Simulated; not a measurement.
**CH2S: geometry and frequencies at several levels**

Wanted for CH2S: geometry and frequencies at several levels.

Program: an electronic-structure code. Level of theory: the levels named in each step. These are calculated values, not measurements.

**What was measured.**

Thioformaldehyde, $\mathrm{H_2CS}$: gas-phase measurements on the free molecule

The rotational constants of the ground vibrational state are the best established values. For the main isotopologue, made by pyrolysis of trimethylene sulfide, a combined fit of rotational and infrared data in Watson's S reduction gives $(B+C)/2 = 17175.74627 \pm 0.00015$ MHz, $(B-C)/4 = 261.624045 \pm 0.000017$ MHz and $A-(B+C)/2 = 274437.607 \pm 0.011$ MHz [2]. Uncertainties here and below are one standard deviation where they come from the fits. The separate constants are $A_0 = 291613.34$, $B_0 = 17698.994$ and $C_0 = 16652.498$ MHz [1].

For $\mathrm{H_2C^{34}S}$, $(B+C)/2$ is $16882.91166 \pm 0.00011$ MHz and $A-(B+C)/2$ is $274729.46 \pm 0.19$ MHz [2]. $\mathrm{H_2{}^{13}CS}$ has $B_0 = 16998.786$ and $C_0 = 16031.192$ MHz, and HDCS has $A_0 = 202715.3$, $B_0 = 16110.811$ and $C_0 = 14891.548$ MHz [1].

One shift is decisive when these constants are set beside a calculated geometry. The equilibrium constants are larger than the ground-state ones, by about 1 % in $A$ and about half a percent in $B$ and $C$, which is far more than the experimental uncertainty.

Four fundamentals of the main isotopologue come from the combined fit, which treats their upper states as interacting [2]:
- $\nu_4$ (out-of-plane bend): $990.182588 \pm 0.000019$ cm$^{-1}$
- $\nu_6$ ($\mathrm{CH_2}$ rock): $991.020207 \pm 0.000019$ cm$^{-1}$
- $\nu_3$ (C=S stretch): $1059.205183 \pm 0.000017$ cm$^{-1}$
- $\nu_2$ ($\mathrm{CH_2}$ bend): $1455.495737 \pm 0.000025$ cm$^{-1}$

The $\nu_4$ and $\nu_6$ levels lie only 0.84 cm$^{-1}$ apart, so a calculation can easily reverse their order.

The $\mathrm{CH_2}$ stretches, quoted from earlier infrared work, are at 2971.03 cm$^{-1}$ ($\nu_1$, symmetric) and 3024.62 cm$^{-1}$ ($\nu_5$, antisymmetric) [2]. Harmonic values for these two modes lie higher, by roughly 4 to 5 %.

Hyperfine structure in the rotational spectrum of $\mathrm{H_2C^{33}S}$ gives the $^{33}$S quadrupole coupling constants $\chi_{aa} = -11.889 \pm 0.012$, $\chi_{bb} = 49.967 \pm 0.016$ and $\chi_{cc} = -38.078 \pm 0.016$ MHz [1]. The tensor is traceless, so only two of the three are independent.

Two effective structures agree within their uncertainties. The $r_{I,\epsilon}$ fit to ground-state moments of inertia of several isotopologues gives $r(\mathrm{CS}) = 161.025 \pm 0.030$ pm, $r(\mathrm{CH}) = 109.246 \pm 0.021$ pm and an H–C–S angle of $121.562 \pm 0.012^\circ$ [1]. An earlier substitution structure, quoted in the same paper, has $161.08 \pm 0.09$ pm, $109.25 \pm 0.09$ pm and $121.57 \pm 0.03^\circ$ [1]. Neither is an equilibrium geometry.

The dipole moment, which lies along the $a$ axis, is 1.6491 D, a value that both papers take from earlier work [1][2].

The least secure value is $\nu_4$ of $\mathrm{H_2C^{34}S}$, $990.02140 \pm 0.00011$ cm$^{-1}$, obtained from Coriolis perturbations in the rotational spectrum [2]. The energies of the other three excited states were estimated and held fixed in that analysis [2]. The quoted uncertainty therefore depends on those estimates, and the true one is probably larger.

Sources

[1] "Laboratory spectroscopic study of isotopic thioformaldehyde, H$_{2}$CS, and determination of its equilibrium structure" (2018, arXiv:1812.01554)
[2] "Rotational spectroscopy of the thioformaldehyde isotopologues H$_2$CS and H$_2$C$^{34}$S in four interacting excited vibrational states and an account on the rotational spectrum of thioketene, H$_2$CCS" (2023, arXiv:2309.08992)

The values used for the comparison:

NIST CCCBDB Release 22 (SRD 101), experimental dipoles reports, for the gas of CH2S: dipole moment 1.647 D.

The results are compared with them further down.

**1. The structure to begin with**

Bond lengths: C1–S2 1.605 Å, C1–H3 1.082 Å, C1–H4 1.082 Å. Angles: S2–C1–H3 121.6°, S2–C1–H4 121.6°, H3–C1–H4 116.9°.

As a file:

```xyz
4

C    -1.0556    0.1270    0.2491
S     0.4962   -0.0597   -0.1171
H    -1.6277    0.9681   -0.1203
H    -1.5790   -0.5823    0.8769
```

**2. A rough first relaxation, PBE-D4/def2-SVP**

This run stands in another session on the same molecule. It ended at:

```xyz
4

C    -1.0443    0.1257    0.2464
S     0.5225   -0.0629   -0.1233
H    -1.6469    0.9828   -0.1238
H    -1.5974   -0.5925    0.8893
```

**3. Relaxation, PBE0-D4/def2-TZVPP**

This run stands in another session on the same molecule. It ended at:

```xyz
4

C    -1.0477    0.1260    0.2472
S     0.4983   -0.0599   -0.1175
H    -1.6328    0.9690   -0.1193
H    -1.5840   -0.5820    0.8782
```

**4. Relaxation, CCSD(T)/cc-pV(T+d)Z**

The input, input.yaml:

```yaml
crystal:
  periodic: [false, false, false]
  atoms:
    - { symbol: C, position_ang: [-1.04767834, 0.12604521, 0.24719278] }
    - { symbol: S, position_ang: [0.49832924, -0.05988013, -0.11747724] }
    - { symbol: H, position_ang: [-1.6327774, 0.96899978, -0.11933472] }
    - { symbol: H, position_ang: [-1.5840035, -0.58204487, 0.87823917] }
basis:
  gaussian: { orbitals: "cc-pV(T+d)Z.json" }
correlation:
  method: ccsd_t
relax:
  f_tol: 0.002
  max_steps: 40
```

Started as:

```
$ dft run input.yaml --threads 2 --pin off --max-ram 5120MiB --backend cpu --events-out ev --progress --plain --runs-dir out
```

Standard output, shortened:

```text
Warning: RAYON_NUM_THREADS=2 ignored (pool sized by the plan → 2); use --threads N
[...]
Functional definition: HF
[...]
639 factors; integrals over basis functions are off by at most 2.6e-4 eV
[...]
mean field -11879.37422325 eV, -436.5589505753 hartree, gradient 2.6e-6 eV, S^2 0.000000; 0 other end points of the search recorded, 0 dependent functions left out; unrestricted orbitals would lower it
6 core orbitals not correlated: weight in the atoms' cores, before any rotation towards them, 1.000 or more for the frozen orbitals, at most 0.000 for the correlated occupied ones
reference -11879.37422325 eV, -436.5589505753 hartree; 6, 6 occupied and 85, 85 virtual orbitals, 639 factors
second order -9.10792500 eV of doubles, -0.00000000 eV of singles
cycle   1  -9.44114082 eV  change   -3.3e-1 eV  update   8.0e-2
[...]
perturbative correction -0.49644449 eV, -0.0182439986 hartree
[...]
relax step   1: F+E_penalty+E_count = -11889.67138149 eV  Δ(F+E_penalty+E_count) = +0.000e0 eV  max|allowed force component| = 8.116e-1 eV/Å  Δτ_max = 0.0000 Å  (47 SCF iters, accepted)
[...]
relax step   6: F+E_penalty+E_count = -11889.67885819 eV  Δ(F+E_penalty+E_count) = +6.419e-5 eV  max|allowed force component| = 2.995e-2 eV/Å  Δτ_max = 0.0026 Å  (35 SCF iters, rejected (line search))
[...]
relax step   7: F+E_penalty+E_count = -11889.67892255 eV  Δ(F+E_penalty+E_count) = -1.726e-7 eV  max|allowed force component| = 1.781e-5 eV/Å  Δτ_max = 0.0000 Å  (25 SCF iters, accepted)
639 factors; integrals over basis functions are off by at most 2.8e-4 eV
[...]
mean field -11879.35822809 eV, -436.5583627641 hartree, gradient 1.4e-6 eV, S^2 0.000000; 1 other end points of the search recorded, 0 dependent functions left out; unrestricted orbitals would lower it
6 core orbitals not correlated: weight in the atoms' cores, before any rotation towards them, 1.000 or more for the frozen orbitals, at most 0.000 for the correlated occupied ones
reference -11879.35822809 eV, -436.5583627641 hartree; 6, 6 occupied and 85, 85 virtual orbitals, 639 factors
second order -9.12494033 eV of doubles, -0.00000000 eV of singles
[...]
cycle  11  -9.81732544 eV  change   -2.0e-6 eV  update   9.5e-7
perturbative correction -0.50336896 eV, -0.0184984680 hartree
[...]
Total energy: -11889.67892249 eV, -436.9376412876 hartree
Atom 0 at    -1.054596     0.126877     0.248824 Å, force    -0.000018     0.000002     0.000004 eV/Å
Atom 1 at     0.509757    -0.061254    -0.120173 Å, force    -0.000011     0.000001     0.000003 eV/Å
Atom 2 at    -1.635051     0.969869    -0.119187 Å, force     0.000014     0.000005    -0.000008 eV/Å
Atom 3 at    -1.586240    -0.582372     0.879156 Å, force     0.000015    -0.000008     0.000001 eV/Å
Dipole moment:    -0.329005     0.039567     0.077605 e Å
```

Run time: 37 s. Hardware: 2 threads of Intel Xeon 6975P-C (Granite Rapids), shared host; peak memory 0.47 GiB.

The steps of the relaxation:

| step | energy from step 1 (eV) | largest force component (eV/Å) |
| --- | --- | --- |
| 1 | 0.0000 | 0.8116 |
| 2 | -0.0056 | 0.4246 |
| 3 | -0.0075 | 0.0434 |
| 4 | -0.0075 | 0.0117 |
| 5 | -0.0075 | 0.0004 |
| 6 | -0.0075 | 0.0299 |
| 7 | -0.0075 | 0.0000 |

Step 1 is the start. Step 6 was tried and not accepted.

Before: Bond lengths: C1–S2 1.599 Å, C1–H3 1.090 Å, C1–H4 1.090 Å. Angles: S2–C1–H3 122.2°, S2–C1–H4 122.2°, H3–C1–H4 115.7°.

After: Bond lengths: C1–S2 1.618 Å, C1–H3 1.088 Å, C1–H4 1.088 Å. Angles: S2–C1–H3 121.9°, S2–C1–H4 121.9°, H3–C1–H4 116.1°.

**5. Frequencies, CCSD(T)/cc-pV(T+d)Z**

The input, input.yaml:

```yaml
crystal:
  periodic: [false, false, false]
  atoms:
    - { symbol: C, position_ang: [-1.05459609, 0.12687687, 0.24882408] }
    - { symbol: S, position_ang: [0.50975692, -0.06125438, -0.12017265] }
    - { symbol: H, position_ang: [-1.63505119, 0.96986942, -0.11918749] }
    - { symbol: H, position_ang: [-1.58623964, -0.58237192, 0.87915606] }
basis:
  gaussian: { orbitals: "cc-pV(T+d)Z.json" }
correlation:
  method: ccsd_t
phonons: {}
```

Started as:

```
$ dft run input.yaml --threads 2 --pin off --max-ram 5120MiB --backend cpu --events-out ev --progress --plain --runs-dir out
```

Standard output, shortened:

```text
Warning: RAYON_NUM_THREADS=2 ignored (pool sized by the plan → 2); use --threads N
[...]
Functional definition: HF
[...]
639 factors; integrals over basis functions are off by at most 2.8e-4 eV
[...]
mean field -11879.35822808 eV, -436.5583627639 hartree, gradient 1.5e-6 eV, S^2 0.000000; 0 other end points of the search recorded, 0 dependent functions left out; unrestricted orbitals would lower it
6 core orbitals not correlated: weight in the atoms' cores, before any rotation towards them, 1.000 or more for the frozen orbitals, at most 0.000 for the correlated occupied ones
reference -11879.35822808 eV, -436.5583627639 hartree; 6, 6 occupied and 85, 85 virtual orbitals, 639 factors
second order -9.12494034 eV of doubles, -0.00000000 eV of singles
cycle   1  -9.44979502 eV  change   -3.2e-1 eV  update   8.2e-2
[...]
perturbative correction -0.50336895 eV, -0.0184984677 hartree
[...]
6 core orbitals not correlated: weight in the atoms' cores, before any rotation towards them, 1.000 or more for the frozen orbitals, at most 0.000 for the correlated occupied ones
reference -11879.35780549 eV, -436.5583472338 hartree; 6, 6 occupied and 85, 85 virtual orbitals, 639 factors
second order -9.12526133 eV of doubles, -0.00000000 eV of singles
[...]
cycle  11  -9.81764601 eV  change   -2.0e-6 eV  update   9.6e-7
perturbative correction -0.50344843 eV, -0.0185013887 hartree
[...]
Total energy: -11889.67892245 eV, -436.9376412862 hartree
Atom 0 at    -1.054596     0.126877     0.248824 Å, force    -0.000018     0.000002     0.000004 eV/Å
Atom 1 at     0.509757    -0.061254    -0.120173 Å, force    -0.000011     0.000001     0.000003 eV/Å
Atom 2 at    -1.635051     0.969869    -0.119187 Å, force     0.000014     0.000005    -0.000008 eV/Å
Atom 3 at    -1.586240    -0.582372     0.879156 Å, force     0.000015    -0.000008     0.000001 eV/Å
Dipole moment:    -0.329004     0.039567     0.077605 e Å
Vibrations: 1004.13 1007.24 1067.84 1499.85 3084.09 3173.38 cm⁻¹, zero-point energy 0.671779 eV
```

Run time: 38 s. Hardware: 2 threads of Intel Xeon 6975P-C (Granite Rapids), shared host; peak memory 0.46 GiB.

Harmonic frequencies (cm⁻¹; negative: imaginary): 1004, 1007, 1068, 1500, 3084, 3173.

**6. Relaxation, CCSD(T)/cc-pwCVTZ, all electrons**

input.yaml: that of step 5 with these lines changed.

```diff
@@ -8,5 +8,8 @@
 basis:
-  gaussian: { orbitals: "cc-pV(T+d)Z.json" }
+  gaussian: { orbitals: cc-pwCVTZ.json }
 correlation:
   method: ccsd_t
-phonons: {}
+  frozen_orbitals: { C: 0, H: 0, S: 0 }
+relax:
+  f_tol: 0.002
+  max_steps: 40
```

Started as:

```
$ dft run input.yaml --threads 2 --pin off --max-ram 5120MiB --backend cpu --events-out ev --progress --plain --runs-dir out
```

Standard output, shortened:

```text
Warning: RAYON_NUM_THREADS=2 ignored (pool sized by the plan → 2); use --threads N
[...]
Functional definition: HF
[...]
830 factors; integrals over basis functions are off by at most 4.3e-4 eV
[...]
mean field -11879.37659358 eV, -436.5590376833 hartree, gradient 2.2e-6 eV, S^2 0.000000; 0 other end points of the search recorded, 0 dependent functions left out; unrestricted orbitals would lower it
reference -11879.37659358 eV, -436.5590376833 hartree; 12, 12 occupied and 118, 118 virtual orbitals, 830 factors
second order -18.55948631 eV of doubles, -0.00000000 eV of singles
cycle   1  -18.78387300 eV  change   -2.2e-1 eV  update   8.5e-2
[...]
perturbative correction -0.60669074 eV, -0.0222954734 hartree
[...]
relax step   1: F+E_penalty+E_count = -11899.18067871 eV  Δ(F+E_penalty+E_count) = +0.000e0 eV  max|allowed force component| = 2.491e-1 eV/Å  Δτ_max = 0.0000 Å  (47 SCF iters, accepted)
[...]
830 factors; integrals over basis functions are off by at most 4.5e-4 eV
[...]
mean field -11879.38577773 eV, -436.5593751947 hartree, gradient 5.9e-6 eV, S^2 0.000000; 1 other end points of the search recorded, 0 dependent functions left out; unrestricted orbitals would lower it
reference -11879.38577773 eV, -436.5593751947 hartree; 12, 12 occupied and 118, 118 virtual orbitals, 830 factors
second order -18.55382415 eV of doubles, -0.00000000 eV of singles
[...]
cycle  11  -19.19199591 eV  change   -3.3e-6 eV  update   1.2e-6
perturbative correction -0.60382115 eV, -0.0221900180 hartree
[...]
Total energy: -11899.18159479 eV, -437.2868580537 hartree
Atom 0 at    -1.053218     0.126709     0.248496 Å, force    -0.000540     0.000099     0.000180 eV/Å
Atom 1 at     0.505043    -0.060687    -0.119060 Å, force     0.000269    -0.000041    -0.000077 eV/Å
Atom 2 at    -1.633337     0.968184    -0.118624 Å, force     0.000128     0.000200    -0.000198 eV/Å
Atom 3 at    -1.584619    -0.581086     0.877808 Å, force     0.000143    -0.000257     0.000096 eV/Å
Dipole moment:    -0.326919     0.039316     0.077114 e Å
```

Run time: 6.3 min. Hardware: 2 threads of Intel Xeon 6975P-C (Granite Rapids), shared host; peak memory 1.4 GiB.

The steps of the relaxation:

| step | energy from step 1 (eV) | largest force component (eV/Å) |
| --- | --- | --- |
| 1 | 0.0000 | 0.2491 |
| 2 | -0.0007 | 0.1223 |
| 3 | -0.0009 | 0.0118 |
| 4 | -0.0009 | 0.0049 |
| 5 | -0.0009 | 0.0005 |

Step 1 is the start.

Before: Bond lengths: C1–S2 1.618 Å, C1–H3 1.088 Å, C1–H4 1.088 Å. Angles: S2–C1–H3 121.9°, S2–C1–H4 121.9°, H3–C1–H4 116.1°.

After: Bond lengths: C1–S2 1.612 Å, C1–H3 1.086 Å, C1–H4 1.086 Å. Angles: S2–C1–H3 122.0°, S2–C1–H4 122.0°, H3–C1–H4 116.1°.

**7. Geometries side by side**

| level | C1–S2 (Å) | rotational constants (MHz) | dipole (D) | highest frequency (cm⁻¹) | CPU time |
| --- | --- | --- | --- | --- | --- |
| PBE0-D4/def2-TZVPP | 1.5993 | 294690, 17940, 16910 | 1.73 | - | 6.8 s |
| CCSD(T)/cc-pV(T+d)Z | 1.6183 | 294240, 17570, 16580 | 1.63 | 3173 | 71 s |
| CCSD(T)/cc-pwCVTZ, all electrons | 1.6120 | 295370, 17699, 16699 | 1.62 | - | 12 min |

Constants are for the commonest isotopes at the equilibrium geometry; times are CPU times of the relaxations.

**8. Summary of results**

| quantity | value |
| --- | --- |
| C1–S2 at CCSD(T)/cc-pwCVTZ, all electrons | 1.612 Å |
| frequencies at CCSD(T)/cc-pV(T+d)Z | 1004 to 3173 cm⁻¹ |

The C–S distance spreads over 0.019 Å, from PBE0-D4/def2-TZVPP (shortest) to CCSD(T)/cc-pV(T+d)Z. A measured dipole moment of CH2S is 1.647 D (NIST CCCBDB Release 22 (SRD 101), experimental dipoles); the calculated 1.62 D misses it by -1.4 %. That is CCSD(T)/cc-pwCVTZ, all electrons. No mode is imaginary, so the geometry is a minimum.
